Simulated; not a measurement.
**PH (singlet): one geometry, many settings at distance P1–H2 = 1.307 Å**

What do other methods and options give for PH (singlet) at this geometry, and how long do they take?

The runs use an electronic-structure code, Gaussian basis; the settings change from run to run.

24 further runs of the same task are left out: 4 for a known fault of the program, 17 that didn't finish, 3 set aside as unsound or not needed. Runs told in other sessions of the task aren't counted.

## 1. What is computed

The geometry derives from a PBE0/def2-TZVP stationary point (not a proven minimum). One bond is set to the value named and the two fragments are kept rigid.

2 atoms, charge 0, spin multiplicity 1.

Atoms are counted from 1 here; the program's logs count them from 0.

Bond lengths: P1–H2 1.307 Å.

## 2. NEVPT4(SD)(2,3)/def2-SVP

The input, in.yaml:

```yaml
crystal:
  periodic: [false, false, false]
  atoms:
    - {symbol: P, position_ang: [0.000000, 0.000000, 0.000000]}
    - {symbol: H, position_ang: [0.000000, 0.000000, 1.307000]}
basis:
  gaussian: {orbitals: def2-SVP}
correlation: {method: fic_nevpt4_sd, electrons: valence, active_space: {window: {electrons: 2, orbitals: 3}}}
```

On the command line:

```sh
> dft run in.yaml --threads 1 --pin off --events-out ev --progress --plain --max-ram 2393MiB
```

Standard output:

```text
Functional definition: HF
  name "HF"
  cite "Fock, Z. Phys. 61, 126 (1930) doi:10.1007/BF01340294"
  parent pbe
  exchange = exact_x
  correlation = 0
213 factors; integrals over basis functions are off by at most 8.3e-4 eV
mean field evaluation 1: about -9281.4297 eV, gradient 6.4e0 eV
mean field evaluation 2: about -9281.4299 eV, gradient 6.4e0 eV
mean field evaluation 4: about -9281.6176 eV, gradient 3.2e-1 eV
mean field evaluation 8: about -9281.6183 eV, gradient 4.2e-7 eV
mean field evaluation 16: about -9281.6183 eV, gradient 1.2e-6 eV
mean field -9281.61825960 eV, -341.0931797334 hartree, gradient 9.5e-6 eV, S^2 0.000000; 2 other end points of the search recorded, 0 dependent functions left out; unrestricted orbitals would lower it
reference -9281.61825960 eV, -341.0931797334 hartree; 8, 8 occupied and 15, 15 virtual orbitals, 213 factors
state -9282.32548179 eV, -341.1191696697 hartree
state -9282.32548179 eV, -341.1191696697 hartree; corrected -9285.25586446 eV, -341.2268592464 hartree
Total energy: -9285.25586446 eV, -341.2268592464 hartree
```

It took 0.36 s on 1 thread of Intel Xeon at 2.60GHz, shared host.

From the report: 3 determinants; active occupations 1.15, 0.85, 0.01.

## 3. BCCD(T) on RHF/def2-mTZVP

The input, in.yaml:

```yaml
crystal:
  periodic: [false, false, false]
  atoms:
    - {symbol: P, position_ang: [0.000000, 0.000000, 0.000000]}
    - {symbol: H, position_ang: [0.000000, 0.000000, 1.307000]}
basis:
  gaussian: {orbitals: def2-mTZVP}
magnetization: {spin_polarized: false}
hamiltonian: {pseudopotentials: {relativity: scalar}}
correlation: {method: bccd_t, electrons: outside_noble_gas}
accuracy: high
```

The command is unchanged.

Standard output, cut to the lines that bear on the results:

```text
Functional definition: HF
  name "HF"
  cite "Fock, Z. Phys. 61, 126 (1930) doi:10.1007/BF01340294"
  parent pbe
[...]
371 factors; integrals over basis functions are off by at most 4.8e-9 eV
[...]
mean field -9304.52798857 eV, -341.9350967443 hartree, gradient 7.9e-8 eV, S^2 0.000000; 2 other end points of the search recorded, 0 dependent functions left out; unrestricted orbitals would lower it
[...]
unrestricted determinant -9305.98739555 eV, -341.9887289615 hartree, S^2 1.0155
5 core orbitals not correlated: weight in the atoms' cores, before any rotation towards them, 1.000 or more for the frozen orbitals, at most 0.000 for the correlated occupied ones
reference -9304.52798857 eV, -341.9350967443 hartree; 3, 3 occupied and 17, 17 virtual orbitals, 371 factors
second order -2.24093059 eV of doubles, -0.00000000 eV of singles
cycle   1  -2.68782179 eV  change   -4.5e-1 eV  update   6.0e-2
[...]
cycle  23  -3.01444201 eV  change   3.4e-10 eV  update  1.1e-10
perturbative correction -0.14748837 eV, -0.0054200976 hartree
Total energy: -9307.68991895 eV, -342.0512955426 hartree
Relativity: scalar
```

Wall time 0.45 s (1 thread of Intel Xeon at 2.60GHz, shared host).

From the report: correlation -3.1619 eV; largest double amplitude 0.38.

## 4. HF/cc-pVDZ

The input, in.yaml:

```yaml
crystal:
  periodic: [false, false, false]
  atoms:
    - {symbol: P, position_ang: [0.000000, 0.000000, 0.000000]}
    - {symbol: H, position_ang: [0.000000, 0.000000, 1.307000]}
basis:
  gaussian: {orbitals: cc-pVDZ}
magnetization: {spin_polarized: true, initial_magnetization: 0}
hamiltonian: {xc: hf}
scf: {lower_state_search: full}
output: {forces: true, orbitals: {seedname: orbitals}}
```

The command is unchanged.

Standard output, cut to the lines that bear on the results:

```text
Functional definition: HF
  name "HF"
  cite "Fock, Z. Phys. 61, 126 (1930) doi:10.1007/BF01340294"
  parent pbe
[...]
236 factors; integrals over basis functions are off by at most 1.1e-3 eV
[...]
mean field -9286.15651028 eV, -341.2599573700 hartree, gradient 6.2e-5 eV, S^2 1.023894; 4 other end points of the search recorded, 0 dependent functions left out
[...]
reference -9286.15651028 eV, -341.2599573700 hartree; 8, 8 occupied and 15, 15 virtual orbitals, 236 factors
Total energy: -9286.15651028 eV, -341.2599573700 hartree
Atom 0 at     0.000000     0.000000     0.000000 Å, force    -0.000000    -0.000000    -3.547061 eV/Å
Atom 1 at     0.000000     0.000000     1.307000 Å, force    -0.000000    -0.000000     3.547061 eV/Å
Dipole moment:     0.000000    -0.000000     0.157080 e Å
```

Wall time 0.21 s (1 thread of Intel Xeon at 2.60GHz, shared host).

From the report: ⟨S²⟩ of the determinant 1.024 (pure singlet: 0.00). The determinant of HF (⟨S²⟩ 1.02) is far from a pure spin state, so its energy mixes those of several spin states; that is harmless only where they are near-degenerate.

## 5. BCCD on UHF/cc-pVDZ

Edit in.yaml of step 4 so:

```diff
@@ -8,4 +8,4 @@
 magnetization: {spin_polarized: true, initial_magnetization: 0}
-hamiltonian: {xc: hf}
-scf: {lower_state_search: full}
-output: {forces: true, orbitals: {seedname: orbitals}}
+correlation: {method: bccd, electrons: outside_noble_gas}
+scf: {lower_state_search: off}
+output: {forces: true}
```

The command is unchanged.

Standard output, cut to the lines that bear on the results:

```text
Functional definition: HF
  name "HF"
  cite "Fock, Z. Phys. 61, 126 (1930) doi:10.1007/BF01340294"
  parent pbe
[...]
236 factors; integrals over basis functions are off by at most 1.1e-3 eV
[...]
mean field -9286.15651028 eV, -341.2599573700 hartree, gradient 1.8e-6 eV, S^2 1.023893; 1 other end points of the search recorded, 0 dependent functions left out
5 core orbitals not correlated: weight in the atoms' cores, before any rotation towards them, 1.000 or more for the frozen orbitals, at most 0.000 for the correlated occupied ones
reference -9286.15651028 eV, -341.2599573700 hartree; 3, 3 occupied and 15, 15 virtual orbitals, 236 factors
second order -2.15061225 eV of doubles, -0.00000000 eV of singles
cycle   1  -2.61270885 eV  change   -4.6e-1 eV  update   5.4e-2
[...]
cycle  12  -2.93111133 eV  change    2.0e-6 eV  update   8.3e-7
[...]
Total energy: -9289.08762162 eV, -341.3676737247 hartree
Atom 0 at     0.000000     0.000000     0.000000 Å, force    -0.000000     0.000000    -3.734519 eV/Å
Atom 1 at     0.000000     0.000000     1.307000 Å, force    -0.000000    -0.000000     3.734519 eV/Å
Dipole moment:     0.000000    -0.000000     0.145395 e Å
Checks for a lower state left out: starts, cluster_reference, orbital_swaps, neighbouring_geometries, increment
```

Wall time 0.42 s (1 thread of Intel Xeon at 2.60GHz, shared host).

From the report: ⟨S²⟩ of the determinant 1.024 (pure singlet: 0.00); correlation -2.9311 eV; largest double amplitude 0.31. The determinant of BCCD (⟨S²⟩ 1.02) is far from a pure spin state, so its energy mixes those of several spin states; that is harmless only where they are near-degenerate.

## 6. CCSDT on RHF/def2-SVP

The input, in.yaml:

```yaml
crystal:
  periodic: [false, false, false]
  atoms:
    - {symbol: P, position_ang: [0.000000, 0.000000, 0.000000]}
    - {symbol: H, position_ang: [0.000000, 0.000000, 1.307000]}
basis:
  gaussian: {orbitals: def2-SVP}
magnetization: {spin_polarized: false}
correlation: {method: ccsdt, electrons: outside_noble_gas}
scf: {lower_state_search: full}
output: {forces: true}
```

Same command.

Standard output, cut to the lines that bear on the results:

```text
Functional definition: HF
  name "HF"
  cite "Fock, Z. Phys. 61, 126 (1930) doi:10.1007/BF01340294"
  parent pbe
[...]
329 factors; integrals over basis functions are off by at most 1.5e-7 eV
[...]
mean field -9281.61826585 eV, -341.0931799632 hartree, gradient 3.7e-6 eV, S^2 0.000000; 2 other end points of the search recorded, 0 dependent functions left out; unrestricted orbitals would lower it
[...]
unrestricted determinant -9283.15951070 eV, -341.1498196668 hartree, S^2 1.0207
5 core orbitals not correlated: weight in the atoms' cores, before any rotation towards them, 1.000 or more for the frozen orbitals, at most 0.000 for the correlated occupied ones
reference -9281.61826585 eV, -341.0931799632 hartree; 3, 3 occupied and 15, 15 virtual orbitals, 329 factors
second order -2.52064485 eV of doubles, -0.00000000 eV of singles
cycle   1  -3.01461424 eV  change   -4.9e-1 eV  update   6.4e-2
[...]
cycle  18  -3.68487152 eV  change    3.4e-8 eV  update   8.8e-8
WARN: these amplitudes may be one of several solutions (largest doubles amplitude 0.97, level shift 0.00 eV)
[...]
Total energy: -9285.30313737 eV, -341.2285964937 hartree
Atom 0 at     0.000000     0.000000     0.000000 Å, force     0.000000    -0.000000    -3.502217 eV/Å
Atom 1 at     0.000000     0.000000     1.307000 Å, force     0.000000    -0.000000     3.502216 eV/Å
Dipole moment:    -0.000000     0.000000     0.153813 e Å
```

Wall time 0.63 s (1 thread of Intel Xeon at 2.60GHz, shared host).

From the report: correlation -3.6849 eV; T1 0.010; largest double amplitude 0.97. The report flags that the cluster equations may have other roots.

## 7. NEVPT4(SD)(2,8)/def2-SVP

The input, in.yaml:

```yaml
crystal:
  periodic: [false, false, false]
  atoms:
    - {symbol: P, position_ang: [0.000000, 0.000000, 0.000000]}
    - {symbol: H, position_ang: [0.000000, 0.000000, 1.307000]}
basis:
  gaussian: {orbitals: def2-SVP}
correlation: {method: fic_nevpt4_sd, electrons: outside_noble_gas, active_space: {window: {electrons: 2, orbitals: 8}}}
scf: {lower_state_search: light}
```

The command is unchanged.

Standard output:

```text
Functional definition: HF
  name "HF"
  cite "Fock, Z. Phys. 61, 126 (1930) doi:10.1007/BF01340294"
  parent pbe
  exchange = exact_x
  correlation = 0
213 factors; integrals over basis functions are off by at most 8.3e-4 eV
mean field evaluation 1: about -9281.4297 eV, gradient 6.4e0 eV
mean field evaluation 2: about -9281.4299 eV, gradient 6.4e0 eV
mean field evaluation 4: about -9281.6176 eV, gradient 3.2e-1 eV
mean field evaluation 8: about -9281.6183 eV, gradient 4.2e-7 eV
mean field evaluation 16: about -9281.6183 eV, gradient 1.2e-6 eV
mean field -9281.61825960 eV, -341.0931797334 hartree, gradient 9.5e-6 eV, S^2 0.000000; 2 other end points of the search recorded, 0 dependent functions left out; unrestricted orbitals would lower it
reference -9281.61825960 eV, -341.0931797334 hartree; 8, 8 occupied and 15, 15 virtual orbitals, 213 factors
state -9282.51939696 eV, -341.1262959207 hartree
state -9282.51939696 eV, -341.1262959207 hartree; corrected -9285.24238223 eV, -341.2263637835 hartree
Total energy: -9285.24238223 eV, -341.2263637835 hartree
```

It took 1.2 s on 1 thread of Intel Xeon at 2.60GHz, shared host.

From the report: 40 determinants; active occupations 0.99, 0.99, 0.00, 0.00, 0.00, 0.00, 0.00, 0.00.

## 8. CCSDT(Q) on UHF/aug-cc-pVDZ

The input, in.yaml:

```yaml
crystal:
  periodic: [false, false, false]
  atoms:
    - {symbol: P, position_ang: [0.000000, 0.000000, 0.000000]}
    - {symbol: H, position_ang: [0.000000, 0.000000, 1.307000]}
basis:
  gaussian: {orbitals: aug-cc-pVDZ}
magnetization: {spin_polarized: true, initial_magnetization: 0}
correlation: {method: ccsdt_q, electrons: outside_noble_gas}
scf: {lower_state_search: off}
```

Launched as before.

Standard output, cut to the lines that bear on the results:

```text
Functional definition: HF
  name "HF"
  cite "Fock, Z. Phys. 61, 126 (1930) doi:10.1007/BF01340294"
  parent pbe
[...]
589 factors; integrals over basis functions are off by at most 1.7e-7 eV
[...]
mean field -9284.72006625 eV, -341.2071690253 hartree, gradient 1.3e-6 eV, S^2 0.000000; 0 other end points of the search recorded, 0 dependent functions left out
5 core orbitals not correlated: weight in the atoms' cores, before any rotation towards them, 1.000 or more for the frozen orbitals, at most 0.000 for the correlated occupied ones
reference -9284.72006625 eV, -341.2071690253 hartree; 3, 3 occupied and 28, 28 virtual orbitals, 589 factors
second order -2.72211862 eV of doubles, -0.00000000 eV of singles
cycle   1  -3.24244590 eV  change   -5.2e-1 eV  update   6.8e-2
[...]
cycle  21  -3.91256324 eV  change    4.7e-7 eV  update   1.0e-7
perturbative correction -0.01905400 eV, -0.0007002218 hartree
WARN: these amplitudes may be one of several solutions (largest doubles amplitude 0.89, level shift 0.00 eV)
Total energy: -9288.65168349 eV, -341.3516532941 hartree
Checks for a lower state left out: stability, starts, cluster_reference, orbital_swaps, neighbouring_geometries, increment
```

Wall time 3.4 s (1 thread of Intel Xeon at 2.60GHz, shared host).

From the report: ⟨S²⟩ of the determinant 0.000 (pure singlet: 0.00); correlation -3.9316 eV; T1 0.011; largest double amplitude 0.89. The report flags that the cluster equations may have other roots.

## 9. BCCD(T) on RHF/cc-pVTZ-DK

The input, in.yaml:

```yaml
crystal:
  periodic: [false, false, false]
  atoms:
    - {symbol: P, position_ang: [0.000000, 0.000000, 0.000000]}
    - {symbol: H, position_ang: [0.000000, 0.000000, 1.307000]}
basis:
  gaussian: {orbitals: cc-pVTZ-DK, point_charges: [{charge: 1.00, position_ang: [2.589, 0.342, -0.588]}]}
magnetization: {spin_polarized: false}
correlation: {method: bccd_t, electrons: all}
```

Launched as before.

Standard output, cut to the lines that bear on the results:

```text
Functional definition: HF
  name "HF"
  cite "Fock, Z. Phys. 61, 126 (1930) doi:10.1007/BF01340294"
  parent pbe
[...]
270 factors; integrals over basis functions are off by at most 6.2e-4 eV
[...]
mean field -9308.59551750 eV, -342.0845756753 hartree, gradient 1.4e-6 eV, S^2 0.000000; 1 other end points of the search recorded, 0 dependent functions left out; unrestricted orbitals would lower it
determinant -9308.59551750 eV, -342.0845756753 hartree, with singles and doubles -9313.82465922 eV, -342.2767430891 hartree
determinant -9306.95922436 eV, -342.0244430118 hartree, with singles and doubles -9312.61380715 eV, -342.2322450965 hartree
reference -9308.59551750 eV, -342.0845756753 hartree; 8, 8 occupied and 40, 40 virtual orbitals, 270 factors
second order -4.42228995 eV of doubles, -0.00000000 eV of singles
cycle   1  -5.16542824 eV  change   -2.4e-1 eV  update   1.3e-2
[...]
cycle   9  -5.16759941 eV  change   -8.4e-6 eV  update   6.4e-6
perturbative correction -0.17500608 eV, -0.0064313548 hartree
Total energy: -9313.93812298 eV, -342.2809128057 hartree
Relativity: scalar
```

Run time: 0.78 s. Hardware: 1 thread of Intel Xeon at 2.60GHz, shared host.

From the report: correlation -5.3426 eV; largest double amplitude 0.15.

## 10. CCSDT(Q)/6-31G

The input, in.yaml:

```yaml
crystal:
  periodic: [false, false, false]
  atoms:
    - {symbol: P, position_ang: [0.000000, 0.000000, 0.000000]}
    - {symbol: H, position_ang: [0.000000, 0.000000, 1.307000]}
basis:
  gaussian: {orbitals: 6-31G}
magnetization: {spin_polarized: false}
hamiltonian: {xc: {name: B3LYP}}
correlation: {method: ccsdt_q, electrons: all}
```

The command is unchanged.

Standard output, cut to the lines that bear on the results:

```text
Functional definition: B3LYP
  name "B3LYP"
  cite "Stephens, Devlin, Chabalowski & Frisch, J. Phys. Chem. 98, 11623 (1994) doi:10.1021/j100096a001"
  cite "Becke, Phys. Rev. A 38, 3098 (1988) doi:10.1103/PhysRevA.38.3098"
  cite "Lee, Yang & Parr, Phys. Rev. B 37, 785 (1988) doi:10.1103/PhysRevB.37.785"
  cite "Vosko, Wilk & Nusair, Can. J. Phys. 58, 1200 (1980) doi:10.1139/p80-159"
[...]
279 factors; integrals over basis functions are off by at most 4.4e-8 eV
[...]
mean field -9300.78865702 eV, -341.7976788444 hartree, gradient 1.9e-6 eV, S^2 0.000000; 2 other end points of the search recorded, 0 dependent functions left out; unrestricted orbitals would lower it
[...]
unrestricted determinant -9284.75744403 eV, -341.2085426335 hartree, S^2 1.0000
reference -9283.42205234 eV, -341.1594678941 hartree; 8, 8 occupied and 7, 7 virtual orbitals, 279 factors
second order -1.10470128 eV of doubles, -0.07103608 eV of singles
cycle   1  -1.42739775 eV  change   -2.5e-1 eV  update   5.1e-2
[...]
cycle  16  -1.83610204 eV  change    1.5e-6 eV  update   3.3e-7
perturbative correction -0.00367044 eV, -0.0001348863 hartree
WARN: these amplitudes may be one of several solutions (largest doubles amplitude 0.98, level shift 0.00 eV)
Total energy: -9285.26182482 eV, -341.2270782857 hartree
```

It took 1.1 s on 1 thread of Intel Xeon at 2.60GHz, shared host.

From the report: correlation -1.8398 eV; T1 0.007; largest double amplitude 0.98. The orbitals are Kohn-Sham ones, so correlation energy and T1 don't compare with those on Hartree-Fock orbitals. The report flags that the cluster equations may have other roots.

## 11. All runs side by side

Where basis and cores are those of an earlier FCI/aug-cc-pVDZ run (-9288.6460 eV), and the records show the same count of frozen orbitals and kind of state, the miss against it is given; a blank cell means that this couldn't be shown. † marks a result that the program doubts.

| level | correlated | functions | energy (eV) | from FCI (meV) | time |
| --- | --- | --- | --- | --- | --- |
| NEVPT4(SD)(2,3)/def2-SVP | valence | 23 | -9285.2559 |  | 0.36 s |
| BCCD(T) on RHF/def2-mTZVP (relativity set) | outside noble gas | 25 | -9307.6899 |  | 0.45 s |
| HF/cc-pVDZ |  | 23 | -9286.1565 |  | 0.21 s |
| BCCD on UHF/cc-pVDZ | outside noble gas | 23 | -9289.0876 |  | 0.42 s |
| CCSDT on RHF/def2-SVP † | outside noble gas | 23 | -9285.3031 |  | 0.63 s |
| NEVPT4(SD)(2,8)/def2-SVP | outside noble gas | 23 | -9285.2424 |  | 1.2 s |
| CCSDT(Q) on UHF/aug-cc-pVDZ † | outside noble gas | 36 | -9288.6517 | -5.7 | 3.4 s |
| BCCD(T) on RHF/cc-pVTZ-DK (beside a point charge) | all | 48 | -9313.9381 |  | 0.78 s |
| CCSDT(Q)/6-31G (on B3LYP orbitals) † | all | 15 | -9285.2618 |  | 1.1 s |

## 12. What came out

| quantity | value |
| --- | --- |
| runs | 9 |
| quickest | HF/cc-pVDZ, 0.21 s |
| slowest | CCSDT(Q) on UHF/aug-cc-pVDZ †, 3.4 s |

**Reading.** Total energies in different bases, with other cores or another treatment of relativity can't be set against each other. CCSDT(Q) on UHF/aug-cc-pVDZ † took 16 times as long as HF/cc-pVDZ; the jobs differ in more than the method.
